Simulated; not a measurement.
System: zinc-blende HgS (metastable phase). Method: r²SCAN (plane waves, PAW).

Settings: plane-wave cutoff 500 eV, 12×12×12 k mesh, Fermi–Dirac smearing 0.05 eV, scalar-relativistic PAW data made under PBE.

Computed at the level's own relaxed cell.

**Question.** Predict the equilibrium volume per atom and equilibrium lattice constant a.

**Answer.** 
- equilibrium volume per atom = 26.05 Å³/atom
- equilibrium lattice constant a = 5.928 Å

The run finds no gap.

Measured, for comparison: equilibrium volume per atom 24.91 Å³/atom, lattice constant a 5.841 Å (295 K, no zero-point or thermal correction; as tabulated in Cardona et al. (2009), arXiv:0908.2634). Computed (rounded) less measured: equilibrium volume per atom +4.6 %, lattice constant a +1.5 %.

Spin–orbit coupling is not included; it can shift volumes and moduli of such heavy elements.

The computed numbers hold no vibrational or temperature effects.

Cost on a shared machine: around 60 core-seconds (rough).

The program is a code for electronic structure.
